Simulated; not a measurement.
# BNH (doublet): one geometry, many settings at scale of all distances = 1.476

What do other methods and options give for BNH (doublet) at this geometry, and how long do they take?

Program: an electronic-structure code, Gaussian basis. Level of theory: the settings change from run to run. These are calculated values, not measurements.

18 further runs of the same task are left out: 1 for a mislabelled method, 2 for a known fault of the program, 10 that didn't finish, 5 set aside as unsound or not needed.

## Step 1: What is computed

The geometry derives from a PBE0/def2-TZVP stationary point (not a proven minimum). All distances are scaled together.

3 atoms, charge 0, spin multiplicity 2.

Atoms are counted from 1 here; the program's logs count them from 0.

No contacts short enough for the rule that draws bonds.

## Step 2: CASSCF(1,2)/6-31G

in.yaml reads:

```yaml
crystal:
  periodic: [false, false, false]
  atoms:
    - {symbol: B, position_ang: [0.000000, 0.000000, 1.702190]}
    - {symbol: N, position_ang: [0.000000, 0.000000, -0.118527]}
    - {symbol: H, position_ang: [0.000000, 0.000000, -1.583662]}
basis:
  gaussian: {orbitals: 6-31G}
magnetization: {spin_polarized: false, initial_magnetization: 1}
correlation: {active_space: {window: {electrons: 1, orbitals: 2}}}
output: {forces: true}
```

Run with:

```bash
> dft run in.yaml --threads 1 --pin off --events-out ev --progress --plain --max-ram 2393MiB
```

Standard output:

```text
Functional definition: HF
  name "HF"
  cite "Fock, Z. Phys. 61, 126 (1930) doi:10.1007/BF01340294"
  parent pbe
  exchange = exact_x
  correlation = 0
290 factors; integrals over basis functions are off by at most 2.4e-4 eV
mean field evaluation 1: about -2159.6292 eV, gradient 1.8e1 eV
mean field evaluation 2: about -2159.6306 eV, gradient 1.8e1 eV
mean field evaluation 4: about -2160.7867 eV, gradient 3.1e0 eV
mean field evaluation 8: about -2160.8508 eV, gradient 8.5e-4 eV
mean field evaluation 16: about -2157.3648 eV, gradient 2.4e-1 eV
mean field evaluation 32: about -2158.2183 eV, gradient 3.5e0 eV
mean field -2160.85082740 eV, -79.4098032297 hartree, gradient 2.7e-6 eV, S^2 0.750000; 5 other end points of the search recorded, 0 dependent functions left out
reference -2160.85082740 eV, -79.4098032297 hartree; 7, 6 occupied and 13, 14 virtual orbitals, 290 factors
state -2160.85082740 eV, -79.4098032297 hartree
the calculation of the forces begins
Total energy: -2160.85082740 eV, -79.4098032297 hartree
Atom 0 at     0.000000     0.000000     1.702190 Å, force     0.000000     0.000000    -4.830013 eV/Å
Atom 1 at     0.000000     0.000000    -0.118527 Å, force    -0.000000     0.000000    -1.330171 eV/Å
Atom 2 at     0.000000     0.000000    -1.583662 Å, force     0.000000    -0.000000     6.160184 eV/Å
Dipole moment:     0.000000     0.000000    -0.068334 e Å
```

Wall time 0.33 s (1 thread of Arm Neoverse V2, shared host).

From the report: 2 determinants; active occupations 1.00, 0.00. With so small a space the active step adds no correlation: the energy is the mean field's.

## Step 3: CCSDT on ROHF/STO-3G

Changes to in.yaml since step 2:

```diff
@@ -7,5 +7,4 @@
 basis:
-  gaussian: {orbitals: 6-31G}
+  gaussian: {orbitals: STO-3G}
 magnetization: {spin_polarized: false, initial_magnetization: 1}
-correlation: {active_space: {window: {electrons: 1, orbitals: 2}}}
-output: {forces: true}
+correlation: {method: ccsdt, electrons: outside_noble_gas, diis_vectors: 12}
```

Launched as before.

Standard output, shortened:

```text
Functional definition: HF
  name "HF"
  cite "Fock, Z. Phys. 61, 126 (1930) doi:10.1007/BF01340294"
  parent pbe
[...]
166 factors; integrals over basis functions are off by at most 2.1e-8 eV
[...]
mean field -2131.27705499 eV, -78.3229871395 hartree, gradient 2.0e-6 eV, S^2 0.750000; 6 other end points of the search recorded, 0 dependent functions left out
[...]
determinant -2131.27705499 eV, -78.3229871395 hartree, with singles and doubles -2135.28021560 eV, -78.4701005783 hartree
determinant -2127.85903577 eV, -78.1973772499 hartree, with singles and doubles -2130.96330136 eV, -78.3114569063 hartree
determinant -2120.86326477 eV, -77.9402874075 hartree, with singles and doubles -2123.21550702 eV, -78.0267307157 hartree
unrestricted determinant -2132.26858794 eV, -78.3594253033 hartree, S^2 2.0021
2 core orbitals not correlated: weight in the atoms' cores, before any rotation towards them, 1.000 or more for the frozen orbitals, at most 0.000 for the correlated occupied ones
reference -2131.27705499 eV, -78.3229871395 hartree; 5, 4 occupied and 4, 5 virtual orbitals, 166 factors
second order -2.59125744 eV of doubles, -0.03863359 eV of singles
cycle   1  -3.06024887 eV  change   -4.3e-1 eV  update   1.9e-1
[...]
cycle  28  -4.48860455 eV  change   -4.8e-7 eV  update   7.1e-7
Total energy: -2135.76565954 eV, -78.4879403140 hartree
```

It took 0.99 s on 1 thread of Arm Neoverse V2, shared host.

From the report: correlation -4.4886 eV; T1 0.088; largest double amplitude 0.21.

## Step 4: MP2 on ROHF/aug-cc-pVDZ

Changes to in.yaml since step 3:

```diff
@@ -7,4 +7,4 @@
 basis:
-  gaussian: {orbitals: STO-3G}
+  gaussian: {orbitals: aug-cc-pVDZ, fitting: {mean_field: def2-universal-jkfit}}
 magnetization: {spin_polarized: false, initial_magnetization: 1}
-correlation: {method: ccsdt, electrons: outside_noble_gas, diis_vectors: 12}
+correlation: {method: mp2, electrons: outside_noble_gas}
```

Launched as before.

Standard output, shortened:

```text
Functional definition: HF
  name "HF"
  cite "Fock, Z. Phys. 61, 126 (1930) doi:10.1007/BF01340294"
  parent pbe
[...]
170 factors; integrals over basis functions are off by at most 4.8e-1 eV
[...]
mean field -2161.70878095 eV, -79.4413324409 hartree, gradient 2.7e-6 eV, S^2 0.750000; 5 other end points of the search recorded, 0 dependent functions left out
unrestricted determinant -2161.98289576 eV, -79.4514059745 hartree, S^2 1.3275
2 core orbitals not correlated: weight in the atoms' cores, before any rotation towards them, 1.000 or more for the frozen orbitals, at most 0.000 for the correlated occupied ones
reference -2161.70878095 eV, -79.4413324409 hartree; 5, 4 occupied and 48, 49 virtual orbitals, 170 factors
second order -6.21841658 eV of doubles, -0.07745473 eV of singles
Total energy: -2168.00465226 eV, -79.6727014441 hartree
```

It took 0.36 s on 1 thread of Arm Neoverse V2, shared host.

## Step 5: NEVPT2(3,3)/6-31G

in.yaml reads:

```yaml
crystal:
  periodic: [false, false, false]
  atoms:
    - {symbol: B, position_ang: [0.000000, 0.000000, 1.702190]}
    - {symbol: N, position_ang: [0.000000, 0.000000, -0.118527]}
    - {symbol: H, position_ang: [0.000000, 0.000000, -1.583662]}
basis:
  gaussian: {orbitals: 6-31G}
magnetization: {spin_polarized: false, initial_magnetization: 1}
correlation: {method: sc_nevpt2, electrons: outside_noble_gas, active_space: {window: {electrons: 3, orbitals: 3}, states: [{multiplicity: 2, weights: [0.5, 1, 0.5, 1]}]}}
```

The command is unchanged.

Standard output, shortened:

```text
Functional definition: HF
  name "HF"
  cite "Fock, Z. Phys. 61, 126 (1930) doi:10.1007/BF01340294"
  parent pbe
[...]
452 factors; integrals over basis functions are off by at most 1.2e-7 eV
[...]
mean field -2160.85086163 eV, -79.4098044876 hartree, gradient 2.7e-6 eV, S^2 0.750000; 5 other end points of the search recorded, 0 dependent functions left out
reference -2160.85086163 eV, -79.4098044876 hartree; 7, 6 occupied and 13, 14 virtual orbitals, 452 factors
state -2160.46503371 eV, -79.3956255730 hartree
state -2160.46503371 eV, -79.3956255729 hartree
state -2158.06315288 eV, -79.3073580805 hartree
state -2157.27263268 eV, -79.2783069992 hartree
state -2160.46503371 eV, -79.3956255730 hartree; corrected -2164.79081267 eV, -79.5545950178 hartree
state -2160.46503371 eV, -79.3956255729 hartree; corrected -2164.79081267 eV, -79.5545950177 hartree
state -2158.06315288 eV, -79.3073580805 hartree; corrected -2162.07975350 eV, -79.4549654310 hartree
state -2157.27263268 eV, -79.2783069992 hartree; corrected -2160.86098560 eV, -79.4101765365 hartree
an earlier search ended where averaged states of different weights were degenerate, so these states were given the mean of their weights and the orbitals were optimised with it
Total energy: -2163.02902712 eV, -79.4898505929 hartree
```

Wall time 0.3 s (1 thread of Arm Neoverse V2, shared host).

From the report: 2 determinants; active occupations (of the averaged states) 1.25, 1.25, 0.50.

## Step 6: CASSCF(3,3)/6-31G

in.yaml reads:

```yaml
crystal:
  periodic: [false, false, false]
  atoms:
    - {symbol: B, position_ang: [0.000000, 0.000000, 1.702190]}
    - {symbol: N, position_ang: [0.000000, 0.000000, -0.118527]}
    - {symbol: H, position_ang: [0.000000, 0.000000, -1.583662]}
basis:
  gaussian: {orbitals: 6-31G}
magnetization: {spin_polarized: false, initial_magnetization: 1}
correlation: {active_space: {window: {electrons: 3, orbitals: 3}, states: [{multiplicity: 2, weights: [1, 1, 1, 1]}]}}
```

Launched as before.

Standard output:

```text
Functional definition: HF
  name "HF"
  cite "Fock, Z. Phys. 61, 126 (1930) doi:10.1007/BF01340294"
  parent pbe
  exchange = exact_x
  correlation = 0
452 factors; integrals over basis functions are off by at most 1.2e-7 eV
mean field evaluation 1: about -2159.6292 eV, gradient 1.8e1 eV
mean field evaluation 2: about -2159.6306 eV, gradient 1.8e1 eV
mean field evaluation 4: about -2160.7867 eV, gradient 3.1e0 eV
mean field evaluation 8: about -2160.8509 eV, gradient 8.5e-4 eV
mean field evaluation 16: about -2157.3649 eV, gradient 2.4e-1 eV
mean field evaluation 32: about -2158.2183 eV, gradient 3.5e0 eV
mean field -2160.85086163 eV, -79.4098044876 hartree, gradient 2.7e-6 eV, S^2 0.750000; 5 other end points of the search recorded, 0 dependent functions left out
reference -2160.85086163 eV, -79.4098044876 hartree; 7, 6 occupied and 13, 14 virtual orbitals, 452 factors
state -2160.44088974 eV, -79.3947382984 hartree
state -2160.44088973 eV, -79.3947382982 hartree
state -2158.10055641 eV, -79.3087326349 hartree
state -2157.28731931 eV, -79.2788467226 hartree
Total energy: -2159.06741380 eV, -79.3442639885 hartree
```

It took 0.24 s on 1 thread of Arm Neoverse V2, shared host.

From the report: 9 determinants; active occupations (of the averaged states) 1.25, 1.25, 0.50.

## Step 7: CISDT/STO-3G

in.yaml reads:

```yaml
crystal:
  periodic: [false, false, false]
  atoms:
    - {symbol: B, position_ang: [0.000000, 0.000000, 1.702190]}
    - {symbol: N, position_ang: [0.000000, 0.000000, -0.118527]}
    - {symbol: H, position_ang: [0.000000, 0.000000, -1.583662]}
basis:
  gaussian: {orbitals: STO-3G}
magnetization: {spin_polarized: false, initial_magnetization: 1}
correlation: {active_space: {ras: {orbitals: [4, 1, 4], electrons: 9, max_holes: 3, max_particles: 3}, fixed_orbitals: true}}
```

Launched as before.

Standard output:

```text
Functional definition: HF
  name "HF"
  cite "Fock, Z. Phys. 61, 126 (1930) doi:10.1007/BF01340294"
  parent pbe
  exchange = exact_x
  correlation = 0
140 factors; integrals over basis functions are off by at most 2.0e-5 eV
mean field evaluation 1: about -2129.4109 eV, gradient 1.9e1 eV
mean field evaluation 2: about -2129.4480 eV, gradient 1.9e1 eV
mean field evaluation 4: about -2131.0024 eV, gradient 3.0e0 eV
mean field evaluation 8: about -2131.2767 eV, gradient 2.2e-1 eV
mean field evaluation 16: about -2119.1043 eV, gradient 3.4e0 eV
mean field evaluation 32: about -2131.2771 eV, gradient 1.3e-6 eV
mean field evaluation 64: about -2131.2770 eV, gradient 7.6e-2 eV
mean field -2131.27707352 eV, -78.3229878202 hartree, gradient 2.0e-6 eV, S^2 0.750000; 5 other end points of the search recorded, 0 dependent functions left out
reference -2131.27707352 eV, -78.3229878202 hartree; 7, 6 occupied and 4, 5 virtual orbitals, 140 factors
state -2135.44406747 eV, -78.4761220237 hartree
Total energy: -2135.44406747 eV, -78.4761220237 hartree
```

Run time: 0.36 s. Hardware: 1 thread of Arm Neoverse V2, shared host.

From the report: 939 determinants.

## Step 8: NEVPT4(SD)(3,7)/6-31G

in.yaml reads:

```yaml
crystal:
  periodic: [false, false, false]
  atoms:
    - {symbol: B, position_ang: [0.000000, 0.000000, 1.702190]}
    - {symbol: N, position_ang: [0.000000, 0.000000, -0.118527]}
    - {symbol: H, position_ang: [0.000000, 0.000000, -1.583662]}
basis:
  gaussian: {orbitals: 6-31G}
magnetization: {spin_polarized: false, initial_magnetization: 1}
correlation: {method: fic_nevpt4_sd, electrons: outside_noble_gas, active_space: {window: {electrons: 3, orbitals: 7}, states: [{multiplicity: 2, weights: [1, 1, 1, 1]}], root: 0}}
scf: {lower_state_search: light}
```

Same command.

Standard output, shortened:

```text
Functional definition: HF
  name "HF"
  cite "Fock, Z. Phys. 61, 126 (1930) doi:10.1007/BF01340294"
  parent pbe
[...]
452 factors; integrals over basis functions are off by at most 1.2e-7 eV
[...]
mean field -2160.85086163 eV, -79.4098044876 hartree, gradient 2.7e-6 eV, S^2 0.750000; 5 other end points of the search recorded, 0 dependent functions left out
reference -2160.85086163 eV, -79.4098044876 hartree; 7, 6 occupied and 13, 14 virtual orbitals, 452 factors
state -2161.54882584 eV, -79.4354541992 hartree
state -2161.46534108 eV, -79.4323861909 hartree
state -2158.67326528 eV, -79.3297792978 hartree
state -2157.80442999 eV, -79.2978501899 hartree
state -2161.54882584 eV, -79.4354541992 hartree; corrected -2165.63354269 eV, -79.5855647748 hartree
state -2161.46534108 eV, -79.4323861909 hartree; corrected -2165.58287066 eV, -79.5837026121 hartree
[...]
state -2161.77874990 eV, -79.4439037527 hartree
state -2159.46868639 eV, -79.3590104845 hartree
state -2158.05697021 eV, -79.3071308715 hartree
state -2157.24071022 eV, -79.2771338703 hartree
state -2161.77874990 eV, -79.4439037527 hartree; corrected -2165.72544120 eV, -79.5889419826 hartree
state -2159.46868639 eV, -79.3590104845 hartree; corrected -2163.85589467 eV, -79.5202374148 hartree
state -2158.05697021 eV, -79.3071308715 hartree; corrected -2161.72818397 eV, -79.4420454888 hartree
state -2157.24071022 eV, -79.2771338703 hartree; corrected -2161.37181605 eV, -79.4289492096 hartree
state -2161.54882584 eV, -79.4354541992 hartree; corrected -2165.63354269 eV, -79.5855647748 hartree
state -2161.46534108 eV, -79.4323861909 hartree; corrected -2165.58287066 eV, -79.5837026121 hartree
state -2158.67326528 eV, -79.3297792978 hartree; corrected -2162.76645550 eV, -79.4802012639 hartree
state -2157.80442999 eV, -79.2978501899 hartree; corrected -2161.43996117 eV, -79.4314534963 hartree
Total energy: -2165.63354269 eV, -79.5855647748 hartree
```

Run time: 3.6 s. Hardware: 1 thread of Arm Neoverse V2, shared host.

From the report: 75 determinants; active occupations (of the averaged states) 1.23, 1.21, 0.50, 0.04, 0.03, 0.00, 0.00.

## Step 9: NEVPT2(3,6)/6-31G

in.yaml reads:

```yaml
crystal:
  periodic: [false, false, false]
  atoms:
    - {symbol: B, position_ang: [0.000000, 0.000000, 1.702190]}
    - {symbol: N, position_ang: [0.000000, 0.000000, -0.118527]}
    - {symbol: H, position_ang: [0.000000, 0.000000, -1.583662]}
basis:
  gaussian: {orbitals: 6-31G}
magnetization: {spin_polarized: false, initial_magnetization: 1}
correlation: {method: sc_nevpt2, electrons: outside_noble_gas, active_space: {window: {electrons: 3, orbitals: 6}}}
scf: {lower_state_search: off}
```

The command is unchanged.

Standard output, shortened:

```text
Functional definition: HF
  name "HF"
  cite "Fock, Z. Phys. 61, 126 (1930) doi:10.1007/BF01340294"
  parent pbe
[...]
290 factors; integrals over basis functions are off by at most 2.4e-4 eV
[...]
mean field -2160.85082740 eV, -79.4098032297 hartree, gradient 2.7e-6 eV, S^2 0.750000; 0 other end points of the search recorded, 0 dependent functions left out
reference -2160.85082740 eV, -79.4098032297 hartree; 7, 6 occupied and 13, 14 virtual orbitals, 290 factors
state -2161.78922666 eV, -79.4442887663 hartree
state -2161.78922666 eV, -79.4442887663 hartree; corrected -2164.93116860 eV, -79.5597530031 hartree
Total energy: -2164.93116860 eV, -79.5597530031 hartree
Checks for a lower state left out: stability, starts, cluster_reference, orbital_swaps, neighbouring_geometries, increment
```

Run time: 0.36 s. Hardware: 1 thread of Arm Neoverse V2, shared host.

From the report: 90 determinants; active occupations 1.92, 0.99, 0.08, 0.02, 0.00, 0.00.

## Step 10: MP2 on UHF/STO-3G

in.yaml reads:

```yaml
crystal:
  periodic: [false, false, false]
  atoms:
    - {symbol: B, position_ang: [0.000000, 0.000000, 1.702190]}
    - {symbol: N, position_ang: [0.000000, 0.000000, -0.118527]}
    - {symbol: H, position_ang: [0.000000, 0.000000, -1.583662]}
basis:
  gaussian: {orbitals: STO-3G}
magnetization: {spin_polarized: true, initial_magnetization: 1}
correlation: {method: mp2, electrons: all}
output: {forces: true}
```

Launched as before.

Standard output, shortened:

```text
Functional definition: HF
  name "HF"
  cite "Fock, Z. Phys. 61, 126 (1930) doi:10.1007/BF01340294"
  parent pbe
[...]
140 factors; integrals over basis functions are off by at most 2.0e-5 eV
[...]
mean field -2132.26857839 eV, -78.3594249523 hartree, gradient 4.7e-6 eV, S^2 2.002141; 16 other end points of the search recorded, 0 dependent functions left out
reference -2132.26857839 eV, -78.3594249523 hartree; 7, 6 occupied and 4, 5 virtual orbitals, 140 factors
second order -1.14094797 eV of doubles, -0.00000000 eV of singles
[...]
Total energy: -2133.40952636 eV, -78.4013540169 hartree
Atom 0 at     0.000000     0.000000     1.702190 Å, force    -0.000000     0.000000    -3.210546 eV/Å
Atom 1 at     0.000000     0.000000    -0.118527 Å, force     0.000000    -0.000000    -2.500445 eV/Å
Atom 2 at     0.000000     0.000000    -1.583662 Å, force     0.000000    -0.000000     5.710990 eV/Å
Dipole moment:    -0.000000    -0.000000    -0.401031 e Å
```

Run time: 0.27 s. Hardware: 1 thread of Arm Neoverse V2, shared host.

From the report: ⟨S²⟩ of the determinant 2.002 (pure doublet: 0.75). The determinant is far from a pure spin state, so its energy mixes those of several spin states (harmless only where they are near-degenerate, as at dissociation).

## Step 11: All runs side by side

Where basis and cores are those of an earlier FCI/6-31G run (-2166.1720 eV), and the state is the same kind, the miss against it is given.

| level | correlated | functions | energy (eV) | from FCI (meV) | time |
| --- | --- | --- | --- | --- | --- |
| CASSCF(1,2)/6-31G |  | 20 | -2160.8508 | 5321.2 | 0.33 s |
| CCSDT on ROHF/STO-3G | outside noble gas | 11 | -2135.7657 |  | 0.99 s |
| MP2 on ROHF/aug-cc-pVDZ | outside noble gas | 55 | -2168.0047 |  | 0.36 s |
| NEVPT2(3,3)/6-31G (mean of several states) | outside noble gas | 20 | -2163.0290 |  | 0.3 s |
| CASSCF(3,3)/6-31G (mean of several states) |  | 20 | -2159.0674 |  | 0.24 s |
| CISDT/STO-3G | outside noble gas | 11 | -2135.4441 |  | 0.36 s |
| NEVPT4(SD)(3,7)/6-31G (lowest root of an average) | outside noble gas | 20 | -2165.6335 |  | 3.6 s |
| NEVPT2(3,6)/6-31G | outside noble gas | 20 | -2164.9312 | 1240.9 | 0.36 s |
| MP2 on UHF/STO-3G | all | 11 | -2133.4095 |  | 0.27 s |

## Step 12: What came out

```
quantity                                                     value
    runs                                                         9
quickest        CASSCF(3,3)/6-31G (mean of several states), 0.24 s
 slowest  NEVPT4(SD)(3,7)/6-31G (lowest root of an average), 3.6 s
```

What this shows: Total energies in different bases, with other cores or another treatment of relativity can't be set against each other. NEVPT4(SD)(3,7)/6-31G (lowest root of an average) took 15 times as long as CASSCF(3,3)/6-31G (mean of several states); the jobs differ in more than the method. Hartree-Fock, CASSCF and CASCI lack dynamic correlation by design.
